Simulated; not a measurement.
# CPO (doublet): one geometry, many settings at a displaced geometry (v2)

Aim: run CPO (doublet) at one geometry under a spread of methods and options, and see what each costs and gives.

Computed with an electronic-structure code, Gaussian basis. Level: the settings change from run to run.

16 further runs of the same task are left out: 4 that didn't finish, 12 set aside as unsound or not needed. Runs told in other sessions of the task aren't counted.

## (1) The geometry

The geometry is a PBE0/def2-TZVP stationary point (not a proven minimum) with its atoms shifted at random (size 0.100 Å).

3 atoms, charge 0, spin multiplicity 2.

Atoms are counted from 1 here; the program's logs count them from 0.

Bond lengths: O1–C2 1.157 Å, C2–P3 1.666 Å. Angles: O1–C2–P3 169.1°.

Coordinates:

```xyz
3
COP
O     0.08438    0.00522    1.31810
C    -0.08050    0.01360    0.17299
P    -0.00388   -0.01883   -1.49109
```

## (2) MP2 on ROHF/def2-SVP

Input file in.yaml:

```yaml
crystal:
  periodic: [false, false, false]
  atoms:
    - {symbol: O, position_ang: [0.084376, 0.005225, 1.318098]}
    - {symbol: C, position_ang: [-0.080498, 0.013599, 0.172991]}
    - {symbol: P, position_ang: [-0.003878, -0.018825, -1.491089]}
basis:
  gaussian: {orbitals: def2-SVP}
magnetization: {spin_polarized: false, initial_magnetization: 1}
hamiltonian: {pseudopotentials: {relativity: scalar}}
correlation: {method: mp2, electrons: all}
output: {forces: true}
```

Command:

```console
$ dft run in.yaml --threads 1 --pin off --events-out ev --progress --plain --max-ram 2393MiB
```

Standard output:

```text
Functional definition: HF
  name "HF"
  cite "Fock, Z. Phys. 61, 126 (1930) doi:10.1007/BF01340294"
  parent pbe
  exchange = exact_x
  correlation = 0
430 factors; integrals over basis functions are off by at most 1.3e-3 eV
mean field evaluation 1: about -12352.5409 eV, gradient 2.7e1 eV
mean field evaluation 2: about -12352.5805 eV, gradient 2.7e1 eV
mean field evaluation 4: about -12354.3286 eV, gradient 2.6e0 eV
mean field evaluation 8: about -12354.3695 eV, gradient 2.6e-1 eV
mean field evaluation 16: about -12354.1228 eV, gradient 5.2e0 eV
mean field evaluation 32: about -12354.3661 eV, gradient 2.8e-2 eV
mean field evaluation 64: about -12354.3576 eV, gradient 4.7e-1 eV
mean field -12354.37097184 eV, -454.0147591217 hartree, gradient 5.5e-6 eV, S^2 0.750000; 7 other end points of the search recorded, 0 dependent functions left out
mean field evaluation 96: about -12353.9902 eV, gradient 6.4e0 eV
mean field evaluation 128: about -12354.1889 eV, gradient 2.2e0 eV
mean field evaluation 160: about -12354.5232 eV, gradient 1.9e-2 eV
reference -12354.37097184 eV, -454.0147591217 hartree; 15, 14 occupied and 31, 32 virtual orbitals, 430 factors
second order -11.21673028 eV of doubles, -0.06149820 eV of singles
the calculation of the forces begins
Total energy: -12365.64920032 eV, -454.4292263738 hartree
Relativity: scalar
Atom 0 at     0.084376     0.005225     1.318098 Å, force    -0.182002     0.050108     1.881411 eV/Å
Atom 1 at    -0.080498     0.013599     0.172991 Å, force     0.488505    -0.091881    -1.769688 eV/Å
Atom 2 at    -0.003878    -0.018825    -1.491089 Å, force    -0.306504     0.041772    -0.111724 eV/Å
Dipole moment:    -0.029662     0.003541    -0.049383 e Å
```

Wall time 3.2 s (1 thread of Arm Neoverse V1, shared host).

## (3) HF (ROHF)/cc-pVDZ

Input file in.yaml:

```yaml
crystal:
  periodic: [false, false, false]
  atoms:
    - {symbol: O, position_ang: [0.084376, 0.005225, 1.318098]}
    - {symbol: C, position_ang: [-0.080498, 0.013599, 0.172991]}
    - {symbol: P, position_ang: [-0.003878, -0.018825, -1.491089]}
basis:
  gaussian: {orbitals: cc-pVDZ}
magnetization: {spin_polarized: false, initial_magnetization: 1}
hamiltonian: {xc: hf}
output: {forces: true, orbitals: {seedname: orbitals}}
```

Same command.

Standard output:

```text
Functional definition: HF
  name "HF"
  cite "Fock, Z. Phys. 61, 126 (1930) doi:10.1007/BF01340294"
  parent pbe
  exchange = exact_x
  correlation = 0
454 factors; integrals over basis functions are off by at most 1.2e-3 eV
mean field evaluation 1: about -12336.7633 eV, gradient 2.6e1 eV
mean field evaluation 2: about -12336.7689 eV, gradient 2.6e1 eV
mean field evaluation 4: about -12338.4294 eV, gradient 2.7e0 eV
mean field evaluation 8: about -12338.4687 eV, gradient 3.7e-3 eV
mean field evaluation 16: about -12338.4584 eV, gradient 5.9e-1 eV
mean field evaluation 32: about -12338.4628 eV, gradient 1.6e-2 eV
mean field evaluation 64: about -12338.4507 eV, gradient 7.2e-1 eV
mean field evaluation 96: about -12338.4687 eV, gradient 2.3e-2 eV
mean field -12338.46873138 eV, -453.4303625637 hartree, gradient 9.6e-6 eV, S^2 0.750000; 4 other end points of the search recorded, 0 dependent functions left out
the calculation of the forces begins
reference -12338.46873138 eV, -453.4303625637 hartree; 15, 14 occupied and 31, 32 virtual orbitals, 454 factors
Total energy: -12338.46873138 eV, -453.4303625637 hartree
Atom 0 at     0.084376     0.005225     1.318098 Å, force    -0.962995     0.099094    -2.825569 eV/Å
Atom 1 at    -0.080498     0.013599     0.172991 Å, force     1.314176    -0.139720     3.510446 eV/Å
Atom 2 at    -0.003878    -0.018825    -1.491089 Å, force    -0.351181     0.040626    -0.684878 eV/Å
Dipole moment:    -0.053035     0.006040    -0.110769 e Å
```

It took 1.2 s on 1 thread of Arm Neoverse V1, shared host.

## (4) CASSCF(7,4)/STO-3G

Edit in.yaml of step 3 so:

```diff
@@ -7,5 +7,4 @@
 basis:
-  gaussian: {orbitals: cc-pVDZ}
+  gaussian: {orbitals: STO-3G, fitting: {mean_field: def2-universal-jkfit}}
 magnetization: {spin_polarized: false, initial_magnetization: 1}
-hamiltonian: {xc: hf}
-output: {forces: true, orbitals: {seedname: orbitals}}
+correlation: {active_space: {window: {electrons: 7, orbitals: 4}, states: [{multiplicity: 2, weights: [0.5, 1, 1]}], root: 1}}
```

Launched as before.

Standard output:

```text
Functional definition: HF
  name "HF"
  cite "Fock, Z. Phys. 61, 126 (1930) doi:10.1007/BF01340294"
  parent pbe
  exchange = exact_x
  correlation = 0
280 factors; integrals over basis functions are off by at most 8.1e-3 eV
mean field evaluation 1: about -12190.5545 eV, gradient 2.7e1 eV
mean field evaluation 2: about -12191.5607 eV, gradient 2.1e1 eV
mean field evaluation 4: about -12192.6021 eV, gradient 1.7e0 eV
mean field evaluation 8: about -12192.6264 eV, gradient 3.5e-6 eV
mean field evaluation 16: about -12192.6228 eV, gradient 3.7e-2 eV
mean field evaluation 32: about -12192.6263 eV, gradient 1.7e-3 eV
mean field -12192.62635603 eV, -448.0707541250 hartree, gradient 3.5e-6 eV, S^2 0.750000; 6 other end points of the search recorded, 0 dependent functions left out
reference -12192.62635603 eV, -448.0707541250 hartree; 15, 14 occupied and 4, 5 virtual orbitals, 280 factors
state -12192.53045378 eV, -448.0672297823 hartree
state -12192.52582302 eV, -448.0670596051 hartree
state -12186.86857386 eV, -447.8591595330 hartree
an earlier search ended where averaged states of different weights were degenerate, so these states were given the mean of their weights and the orbitals were optimised with it; in the result, neighbours among these states lie up to 4.6e-3 eV apart
Total energy: -12192.52582302 eV, -448.0670596051 hartree
```

It took 0.96 s on 1 thread of Arm Neoverse V1, shared host.

From the report: 4 determinants; active occupations (of the averaged states) 2.00, 1.70, 1.70, 1.60.

## (5) CCSDT(Q)/STO-3G

Input file in.yaml:

```yaml
crystal:
  periodic: [false, false, false]
  atoms:
    - {symbol: O, position_ang: [0.084376, 0.005225, 1.318098]}
    - {symbol: C, position_ang: [-0.080498, 0.013599, 0.172991]}
    - {symbol: P, position_ang: [-0.003878, -0.018825, -1.491089]}
basis:
  gaussian: {orbitals: STO-3G}
magnetization: {spin_polarized: false, initial_magnetization: 1}
hamiltonian: {xc: {name: PBE}}
correlation: {method: ccsdt_q, electrons: outside_noble_gas}
output: {forces: true}
```

Launched as before.

Standard output:

```text
Functional definition: PBE
  name "PBE"
  cite "Perdew, Burke & Ernzerhof, Phys. Rev. Lett. 77, 3865 (1996) doi:10.1103/PhysRevLett.77.3865"
  parent pbe
  parameter kappa = 0.804
  parameter beta = 0.06672455060314922
  exchange = pbe_x(kappa = kappa, mu = beta*pi^2/3)
  correlation = pbe_c(beta = beta)
323 factors; integrals over basis functions are off by at most 4.5e-8 eV
mean field evaluation 1: about -12216.0075 eV, gradient 9.0e0 eV
mean field evaluation 2: about -12215.9655 eV, gradient 9.0e0 eV
mean field evaluation 4: about -12216.1102 eV, gradient 4.6e0 eV
mean field evaluation 8: about -12216.1952 eV, gradient 1.7e0 eV
mean field evaluation 16: about -12216.2347 eV, gradient 1.0e-5 eV
mean field evaluation 32: about -12216.2235 eV, gradient 1.4e-1 eV
mean field evaluation 64: about -12216.2224 eV, gradient 7.2e-4 eV
mean field -12216.23467088 eV, -448.9383436937 hartree, gradient 1.0e-9 eV, S^2 0.750000; 6 other end points of the search recorded, 0 dependent functions left out
mean field evaluation 96: about -12193.0380 eV, gradient 1.0e-2 eV
unrestricted determinant -12193.06556673 eV, -448.0868948207 hartree, S^2 1.3332
7 core orbitals not correlated: weight in the atoms' cores, before any rotation towards them, 0.999 or more for the frozen orbitals, at most 0.000 for the correlated occupied ones
reference -12192.09746746 eV, -448.0513178286 hartree; 8, 7 occupied and 4, 5 virtual orbitals, 323 factors
second order -5.34902431 eV of doubles, -0.43846467 eV of singles
cycle   1  -4.83692819 eV  change    9.0e-1 eV  update   1.7e-1
cycle   2  -5.48247173 eV  change   -6.5e-1 eV  update   1.1e-1
cycle   3  -5.70957398 eV  change   -2.3e-1 eV  update   2.6e-2
cycle   4  -5.77193129 eV  change   -6.2e-2 eV  update   1.6e-2
cycle   5  -5.73931435 eV  change    3.3e-2 eV  update   8.3e-3
cycle   6  -5.74943833 eV  change   -1.0e-2 eV  update   4.0e-3
cycle   7  -5.75523341 eV  change   -5.8e-3 eV  update   2.3e-3
cycle   8  -5.75288990 eV  change    2.3e-3 eV  update   1.4e-3
cycle   9  -5.75041551 eV  change    2.5e-3 eV  update   8.7e-4
cycle  10  -5.75302565 eV  change   -2.6e-3 eV  update   5.1e-4
cycle  11  -5.75305661 eV  change   -3.1e-5 eV  update   2.3e-4
cycle  12  -5.75309421 eV  change   -3.8e-5 eV  update   1.0e-4
cycle  13  -5.75313206 eV  change   -3.8e-5 eV  update   5.4e-5
cycle  14  -5.75314833 eV  change   -1.6e-5 eV  update   2.4e-5
cycle  15  -5.75312372 eV  change    2.5e-5 eV  update   1.1e-5
cycle  16  -5.75313304 eV  change   -9.3e-6 eV  update   4.2e-6
cycle  17  -5.75313642 eV  change   -3.4e-6 eV  update   2.1e-6
cycle  18  -5.75313719 eV  change   -7.8e-7 eV  update   1.2e-6
cycle  19  -5.75313710 eV  change    9.3e-8 eV  update   6.8e-7
cycle  20  -5.75313776 eV  change   -6.6e-7 eV  update   4.2e-7
cycle  21  -5.75313767 eV  change    8.2e-8 eV  update   2.5e-7
cycle  22  -5.75313773 eV  change   -5.5e-8 eV  update   1.4e-7
cycle  23  -5.75313795 eV  change   -2.2e-7 eV  update   9.4e-8
cycle  24  -5.75313803 eV  change   -8.3e-8 eV  update   6.2e-8
cycle  25  -5.75313793 eV  change    1.0e-7 eV  update   4.5e-8
cycle  26  -5.75313800 eV  change   -6.8e-8 eV  update   3.3e-8
cycle  27  -5.75313799 eV  change    3.7e-9 eV  update   2.8e-8
cycle  28  -5.75313802 eV  change   -2.5e-8 eV  update   2.1e-8
cycle  29  -5.75313803 eV  change   -1.0e-8 eV  update   2.1e-8
cycle  30  -5.75313804 eV  change   -9.7e-9 eV  update   1.5e-8
cycle  31  -5.75313805 eV  change   -1.1e-8 eV  update   1.8e-8
cycle   1  -5.75313726 eV  update   1.5e-7
cycle   2  -5.75313729 eV  change   -2.7e-8 eV  update   6.8e-8
cycle   3  -5.75313713 eV  change    1.6e-7 eV  update   4.0e-8
cycle   4  -5.75313714 eV  change   -7.7e-9 eV  update   2.2e-8
cycle   5  -5.75313713 eV  change    3.2e-9 eV  update   1.0e-8
cycle   6  -5.75313713 eV  change   3.8e-10 eV  update   5.3e-9
perturbative correction -0.03448855 eV, -0.0012674308 hartree
the calculation of the forces begins
Total energy: -12197.88509314 eV, -448.2640091495 hartree
Atom 0 at     0.084376     0.005225     1.318098 Å, force     1.000406    -0.017452     9.515926 eV/Å
Atom 1 at    -0.080498     0.013599     0.172991 Å, force    -0.711027    -0.033224   -10.275426 eV/Å
Atom 2 at    -0.003878    -0.018825    -1.491089 Å, force    -0.289379     0.050676     0.759499 eV/Å
Dipole moment:    -0.022915     0.002215    -0.078268 e Å
```

Wall time 29 s (1 thread of Arm Neoverse V1, shared host); peak memory 0.37 GiB.

From the report: correlation -5.7876 eV; T1 0.020; largest double amplitude 0.16. The orbitals are Kohn-Sham ones, so correlation energy and T1 don't compare with those on Hartree-Fock orbitals.

## (6) MP2 on UHF/cc-pVDZ

Input file in.yaml:

```yaml
crystal:
  periodic: [false, false, false]
  atoms:
    - {symbol: O, position_ang: [0.084376, 0.005225, 1.318098]}
    - {symbol: C, position_ang: [-0.080498, 0.013599, 0.172991]}
    - {symbol: P, position_ang: [-0.003878, -0.018825, -1.491089]}
basis:
  gaussian: {orbitals: cc-pVDZ}
magnetization: {spin_polarized: true, initial_magnetization: 1}
correlation: {method: mp2, electrons: all}
accuracy: high
scf: {lower_state_search: full}
```

The command is unchanged.

Standard output:

```text
Functional definition: HF
  name "HF"
  cite "Fock, Z. Phys. 61, 126 (1930) doi:10.1007/BF01340294"
  parent pbe
  exchange = exact_x
  correlation = 0
892 factors; integrals over basis functions are off by at most 3.7e-9 eV
mean field evaluation 1: about -12336.7971 eV, gradient 1.9e1 eV
mean field evaluation 2: about -12336.8041 eV, gradient 1.9e1 eV
mean field evaluation 4: about -12338.5398 eV, gradient 2.2e0 eV
mean field evaluation 8: about -12338.6139 eV, gradient 2.7e-1 eV
mean field evaluation 16: about -12338.6212 eV, gradient 1.2e-7 eV
mean field evaluation 32: about -12338.6030 eV, gradient 5.1e-1 eV
mean field evaluation 64: about -12338.6209 eV, gradient 1.3e-1 eV
mean field evaluation 96: about -12338.6050 eV, gradient 1.5e-8 eV
mean field evaluation 128: about -12338.6212 eV, gradient 1.1e-7 eV
mean field evaluation 160: about -12338.6050 eV, gradient 2.0e-3 eV
mean field -12338.62120825 eV, -453.4359659854 hartree, gradient 1.6e-8 eV, S^2 0.797471; 11 other end points of the search recorded, 0 dependent functions left out
reference -12338.62120825 eV, -453.4359659854 hartree; 15, 14 occupied and 31, 32 virtual orbitals, 892 factors
second order -11.02571672 eV of doubles, -0.00000000 eV of singles
Total energy: -12349.64692497 eV, -453.8411536014 hartree
```

It took 3.7 s on 1 thread of Arm Neoverse V1, shared host.

From the report: ⟨S²⟩ of the determinant 0.797 (pure doublet: 0.75).

## (7) CCSD(T) on ROHF/6-31++G**

Input file in.yaml:

```yaml
crystal:
  periodic: [false, false, false]
  atoms:
    - {symbol: O, position_ang: [0.084376, 0.005225, 1.318098]}
    - {symbol: C, position_ang: [-0.080498, 0.013599, 0.172991]}
    - {symbol: P, position_ang: [-0.003878, -0.018825, -1.491089]}
basis:
  gaussian: {orbitals: "6-31++G**"}
magnetization: {spin_polarized: false, initial_magnetization: 1}
correlation: {method: ccsd_t, electrons: outside_noble_gas}
scf: {omitted_lower_state_checks: [cluster_reference]}
output: {forces: true}
```

Same command.

Standard output:

```text
Functional definition: HF
  name "HF"
  cite "Fock, Z. Phys. 61, 126 (1930) doi:10.1007/BF01340294"
  parent pbe
  exchange = exact_x
  correlation = 0
these checks for a lower state are left out or cut short: cluster_reference
533 factors; integrals over basis functions are off by at most 6.6e-4 eV
mean field evaluation 1: about -12335.6348 eV, gradient 2.9e1 eV
mean field evaluation 2: about -12335.6855 eV, gradient 2.9e1 eV
mean field evaluation 4: about -12337.7198 eV, gradient 3.0e0 eV
mean field evaluation 8: about -12337.7690 eV, gradient 2.6e-1 eV
mean field evaluation 16: about -12337.7594 eV, gradient 4.6e-1 eV
mean field evaluation 32: about -12337.7625 eV, gradient 6.2e-2 eV
mean field evaluation 64: about -12337.7594 eV, gradient 4.6e-1 eV
mean field -12337.76995579 eV, -453.4046830345 hartree, gradient 7.1e-6 eV, S^2 0.750000; 6 other end points of the search recorded, 0 dependent functions left out
7 core orbitals not correlated: weight in the atoms' cores, before any rotation towards them, 1.000 or more for the frozen orbitals, at most 0.000 for the correlated occupied ones
reference -12337.76995579 eV, -453.4046830345 hartree; 8, 7 occupied and 46, 47 virtual orbitals, 533 factors
second order -10.74207587 eV of doubles, -0.05727845 eV of singles
cycle   1  -10.55631700 eV  change    2.4e-1 eV  update   1.2e-1
cycle   2  -10.99195862 eV  change   -4.4e-1 eV  update   4.5e-2
cycle   3  -11.11094730 eV  change   -1.2e-1 eV  update   2.2e-2
cycle   4  -11.11348784 eV  change   -2.5e-3 eV  update   8.3e-3
cycle   5  -11.11041812 eV  change    3.1e-3 eV  update   4.2e-3
cycle   6  -11.11273733 eV  change   -2.3e-3 eV  update   1.9e-3
cycle   7  -11.11215376 eV  change    5.8e-4 eV  update   6.8e-4
cycle   8  -11.11245965 eV  change   -3.1e-4 eV  update   1.9e-4
cycle   9  -11.11250219 eV  change   -4.3e-5 eV  update   7.6e-5
cycle  10  -11.11246442 eV  change    3.8e-5 eV  update   3.8e-5
cycle  11  -11.11248094 eV  change   -1.7e-5 eV  update   1.8e-5
cycle  12  -11.11248319 eV  change   -2.3e-6 eV  update   7.9e-6
cycle  13  -11.11248407 eV  change   -8.8e-7 eV  update   3.5e-6
cycle  14  -11.11248549 eV  change   -1.4e-6 eV  update   1.5e-6
cycle  15  -11.11248385 eV  change    1.6e-6 eV  update   7.3e-7
cycle  16  -11.11248383 eV  change    2.1e-8 eV  update   3.0e-7
cycle  17  -11.11248391 eV  change   -8.3e-8 eV  update   1.5e-7
cycle  18  -11.11248386 eV  change    5.1e-8 eV  update   8.1e-8
cycle  19  -11.11248393 eV  change   -7.2e-8 eV  update   4.6e-8
cycle  20  -11.11248397 eV  change   -3.9e-8 eV  update   3.0e-8
cycle  21  -11.11248396 eV  change    8.5e-9 eV  update   2.3e-8
cycle  22  -11.11248397 eV  change   -6.1e-9 eV  update   1.9e-8
cycle  23  -11.11248397 eV  change   -4.4e-9 eV  update   1.6e-8
cycle  24  -11.11248397 eV  change  -2.0e-11 eV  update   1.5e-8
cycle  25  -11.11248396 eV  change    6.7e-9 eV  update   1.3e-8
cycle  26  -11.11248396 eV  change    3.8e-9 eV  update   1.2e-8
cycle   1  -11.11248386 eV  update   9.4e-8
cycle   2  -11.11248385 eV  change    8.1e-9 eV  update   2.5e-8
cycle   3  -11.11248386 eV  change   -4.3e-9 eV  update   9.3e-9
cycle   4  -11.11248385 eV  change    1.3e-9 eV  update   4.5e-9
cycle   5  -11.11248386 eV  change   -2.5e-9 eV  update   2.1e-9
perturbative correction -0.52505095 eV, -0.0192952664 hartree
the calculation of the forces begins
Total energy: -12349.40749060 eV, -453.8323545504 hartree
Atom 0 at     0.084376     0.005225     1.318098 Å, force    -0.025487     0.037902     2.640784 eV/Å
Atom 1 at    -0.080498     0.013599     0.172991 Å, force     0.279893    -0.066788    -2.102690 eV/Å
Atom 2 at    -0.003878    -0.018825    -1.491089 Å, force    -0.254406     0.028886    -0.538094 eV/Å
Dipole moment:    -0.027295     0.002097    -0.134880 e Å
Checks for a lower state left out: cluster_reference
```

Run time: 27 s. Hardware: 1 thread of Arm Neoverse V1, shared host; peak memory 0.32 GiB.

From the report: correlation -11.6375 eV; T1 0.026; largest double amplitude 0.04.

## (8) CCSDT on ROHF/STO-3G

Edit in.yaml of step 7 so:

```diff
@@ -7,6 +7,5 @@
 basis:
-  gaussian: {orbitals: "6-31++G**"}
+  gaussian: {orbitals: STO-3G}
 magnetization: {spin_polarized: false, initial_magnetization: 1}
-correlation: {method: ccsd_t, electrons: outside_noble_gas}
+correlation: {method: ccsdt, electrons: valence, diis_vectors: 12}
 scf: {omitted_lower_state_checks: [cluster_reference]}
-output: {forces: true}
```

Same command.

Standard output:

```text
Functional definition: HF
  name "HF"
  cite "Fock, Z. Phys. 61, 126 (1930) doi:10.1007/BF01340294"
  parent pbe
  exchange = exact_x
  correlation = 0
these checks for a lower state are left out or cut short: cluster_reference
323 factors; integrals over basis functions are off by at most 4.5e-8 eV
mean field evaluation 1: about -12190.4944 eV, gradient 2.7e1 eV
mean field evaluation 2: about -12190.5315 eV, gradient 2.7e1 eV
mean field evaluation 4: about -12192.5670 eV, gradient 1.7e0 eV
mean field evaluation 8: about -12192.6186 eV, gradient 8.7e-2 eV
mean field evaluation 16: about -12192.6022 eV, gradient 1.5e0 eV
mean field evaluation 32: about -12192.6140 eV, gradient 5.8e-2 eV
mean field evaluation 64: about -12192.6061 eV, gradient 9.8e-1 eV
mean field -12192.61698627 eV, -448.0704097927 hartree, gradient 2.3e-6 eV, S^2 0.750000; 6 other end points of the search recorded, 0 dependent functions left out
7 core orbitals not correlated: weight in the atoms' cores, before any rotation towards them, 1.000 or more for the frozen orbitals, at most 0.000 for the correlated occupied ones
reference -12192.61698627 eV, -448.0704097927 hartree; 8, 7 occupied and 4, 5 virtual orbitals, 323 factors
second order -4.70923811 eV of doubles, -0.02789560 eV of singles
cycle   1  -4.52340044 eV  change    2.2e-1 eV  update   1.4e-1
cycle   2  -4.97444035 eV  change   -4.5e-1 eV  update   8.9e-2
cycle   3  -5.30014942 eV  change   -3.3e-1 eV  update   3.2e-2
cycle   4  -5.32069816 eV  change   -2.1e-2 eV  update   1.5e-2
cycle   5  -5.29575483 eV  change    2.5e-2 eV  update   8.3e-3
cycle   6  -5.31121372 eV  change   -1.5e-2 eV  update   4.0e-3
cycle   7  -5.31548639 eV  change   -4.3e-3 eV  update   2.1e-3
cycle   8  -5.31243785 eV  change    3.0e-3 eV  update   1.4e-3
cycle   9  -5.31081858 eV  change    1.6e-3 eV  update   8.4e-4
cycle  10  -5.31248994 eV  change   -1.7e-3 eV  update   4.9e-4
cycle  11  -5.31312269 eV  change   -6.3e-4 eV  update   2.5e-4
cycle  12  -5.31284213 eV  change    2.8e-4 eV  update   1.1e-4
cycle  13  -5.31288704 eV  change   -4.5e-5 eV  update   5.6e-5
cycle  14  -5.31295365 eV  change   -6.7e-5 eV  update   2.9e-5
cycle  15  -5.31292992 eV  change    2.4e-5 eV  update   1.6e-5
cycle  16  -5.31294874 eV  change   -1.9e-5 eV  update   7.8e-6
cycle  17  -5.31295120 eV  change   -2.5e-6 eV  update   3.1e-6
cycle  18  -5.31295333 eV  change   -2.1e-6 eV  update   1.4e-6
cycle  19  -5.31295365 eV  change   -3.2e-7 eV  update   5.9e-7
Total energy: -12197.92993991 eV, -448.2656572380 hartree
Checks for a lower state left out: cluster_reference
```

It took 1.5 s on 1 thread of Arm Neoverse V1, shared host.

From the report: correlation -5.3130 eV; T1 0.028; largest double amplitude 0.16.

[end of part 1 of 2]
